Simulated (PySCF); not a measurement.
**HS (SMILES [SH]): UPBE0/6-31G(d) (spherical functions)**

What is the vertical doublet–quartet gap of HS at UPBE0/6-31G* (spherical functions)? 

Program for the calculation: PySCF 2.14.0.

11 further runs of the same task are left out: 11 set aside as unsound or not needed.

### Step 1. The structure to begin with

HS has 2 atoms, charge 0, and is taken as a doublet. SMILES: `[SH]`. The coordinates come from a GFN2-xTB relaxation.

Bond lengths: S1–H2 1.330 Å.

### Step 2. The energy at UPBE0/6-31G(d) (spherical functions)

File run.py:

```python
from pyscf import gto, dft

mol = gto.M(
    atom='''
S      1.073383    -0.350865     0.551970
H     -1.073383     0.350865    -0.551970
''',
    basis='6-31g*',
    unit='bohr',
    max_memory=1860,
    spin=1,
    verbose=4,
)

mf = dft.UKS(mol)
mf.xc = 'pbe0'
mf.grids.level = 5
mf.conv_tol = 1e-10
mf.kernel()
if not mf.converged:
    mf = mf.newton().run(mf.mo_coeff, mf.mo_occ)

energy = mf.e_tot
print(f'total energy: {energy:.8f} hartree')
```

The run is started by

```sh
OMP_NUM_THREADS=1 python run.py
```

Standard output:

```text
PySCF version 2.14.0

[INPUT] num. atoms = 2
[INPUT] num. electrons = 17
[INPUT] charge = 0
[INPUT] spin (= nelec alpha-beta = 2S) = 1
[INPUT] symmetry False subgroup None
[INPUT] Mole.unit = bohr
[INPUT] Symbol           X                Y                Z      unit          X                Y                Z       unit  Magmom
[INPUT]  1 S      0.568009822189  -0.185669762109   0.292089945112 AA    1.073383000000  -0.350865000000   0.551970000000 Bohr   0.0
[INPUT]  2 H     -0.568009822189   0.185669762109  -0.292089945112 AA   -1.073383000000   0.350865000000  -0.551970000000 Bohr   0.0

nuclear repulsion = 6.36460290095406
number of shells = 10
number of NR pGTOs = 55
number of NR cGTOs = 20
basis = 6-31g*
ecp = {}

******** <class 'pyscf.dft.uks.UKS'> ********
method = UKS
initial guess = minao
damping factor = 0
level_shift factor = 0
DIIS = <class 'pyscf.scf.diis.CDIIS'>
diis_start_cycle = 1
diis_space = 8
diis_damp = 0
SCF conv_tol = 1e-10
SCF conv_tol_grad = None
SCF max_cycles = 50
direct_scf = True
direct_scf_tol = 1e-13
number electrons alpha = 9  beta = 8
XC library pyscf.dft.libxc version 7.0.0
    S. Lehtola, C. Steigemann, M. J.T. Oliveira, and M. A.L. Marques.,  SoftwareX 7, 1–5 (2018)
XC functionals = pbe0
radial grids:
    Treutler-Ahlrichs [JCP 102, 346 (1995); DOI:10.1063/1.469408] (M4) radial grids

becke partition: Becke, JCP 88, 2547 (1988); DOI:10.1063/1.454033
pruning grids: <function nwchem_prune>
grids dens level: 5
symmetrized grids: False
atomic radii adjust function: <function treutler_atomic_radii_adjust>
small_rho_cutoff = 0
Set gradient conv threshold to 1e-05
tot grids = 66592
init E= -398.484384503933
[... the frontier-level lines of each cycle are left out ...]


cycle= 1 E= -398.569770155669  delta_E= -0.0854  |g|= 0.0834  |ddm|= 0.958
cycle= 2 E= -398.573998544499  delta_E= -0.00423  |g|= 0.0518  |ddm|= 0.229
cycle= 3 E= -398.575984338191  delta_E= -0.00199  |g|= 0.00696  |ddm|= 0.0945
cycle= 4 E= -398.576027381962  delta_E= -4.3e-05  |g|= 0.0012  |ddm|= 0.0141
cycle= 5 E= -398.576028639979  delta_E= -1.26e-06  |g|= 0.000415  |ddm|= 0.00253
cycle= 6 E= -398.576028779918  delta_E= -1.4e-07  |g|= 8.11e-05  |ddm|= 0.000685
cycle= 7 E= -398.576028788439  delta_E= -8.52e-09  |g|= 1.45e-05  |ddm|= 0.000173
cycle= 8 E= -398.576028788912  delta_E= -4.73e-10  |g|= 3.51e-06  |ddm|= 5.44e-05
cycle= 9 E= -398.576028788946  delta_E= -3.37e-11  |g|= 3.67e-07  |ddm|= 1.96e-05
Extra cycle  E= -398.576028788946  delta_E= -3.98e-13  |g|= 1.31e-07  |ddm|= 9.97e-07
converged SCF energy = -398.576028788946  <S^2> = 0.75305083  2S+1 = 2.0030485
total energy: -398.57602879 hartree
```

Run time: 1.9 s. Hardware: 1 thread of Arm Neoverse V1, shared host; peak memory 0.18 GiB.

### Step 3. The quartet

File mol.xyz:

```xyz
2
HS
S      0.568010    -0.185670     0.292090
H     -0.568010     0.185670    -0.292090
```

File input.py:

```python
from pyscf import gto, dft

mol = gto.Mole()
mol.atom = 'mol.xyz'
mol.max_memory = 1860
mol.charge = 0
mol.basis = '6-31g*'
mol.verbose = 3
mol.spin = 3
mol.build()

mf = dft.UKS(mol, xc='pbe0')
mf.grids.level = 5
mf.conv_tol = 1e-10
mf.kernel()
if not mf.converged:
    mf = mf.newton().run(mf.mo_coeff, mf.mo_occ)

etot = mf.e_tot
print(f'total energy: {etot:.8f} hartree')
```

The run is started by

```sh
OMP_NUM_THREADS=1 python input.py
```

Standard output:

```text
WARN: HOMO 0.0299585756376886 >= LUMO -0.28785202609334

WARN: HOMO -0.0587971476926974 >= LUMO -0.2146124711171

WARN: HOMO -0.0496999375823493 >= LUMO -0.181940867214641

WARN: HOMO -0.0516590561882377 >= LUMO -0.18293543664331

WARN: HOMO -0.0514521500514313 >= LUMO -0.182594800319633

WARN: HOMO -0.0514430742288796 >= LUMO -0.182589319783397

WARN: HOMO -0.0514627133353189 >= LUMO -0.182596646083005

WARN: HOMO -0.0514614067314385 >= LUMO -0.182594813025418

WARN: HOMO -0.0514615921009498 >= LUMO -0.182595049421079

converged SCF energy = -398.352823132541  <S^2> = 3.7516969  2S+1 = 4.0008483
total energy: -398.35282313 hartree
```

Wall time 1.8 s (1 thread of Arm Neoverse V1, shared host); peak memory 0.18 GiB.

### Step 4. Outcome

At UPBE0/6-31G* (spherical functions):

```
                                        quantity          value
                           doublet: total energy  -398.57603 Eh
                          doublet: dipole moment         1.12 D
     doublet: HOMO energy (highest over α and β)       -7.31 eV
      doublet: LUMO energy (lowest over α and β)       -4.45 eV
                                   doublet: ⟨S²⟩          0.753
                           quartet: total energy  -398.35282 Eh
                          quartet: dipole moment         0.57 D
     quartet: HOMO energy (highest over α and β)       -1.40 eV
                                   quartet: ⟨S²⟩          3.752
vertical energy of the quartet above the doublet       6.074 eV
```

What this shows: At this shape the quartet lies 6.07 eV (586 kJ/mol) above the doublet.
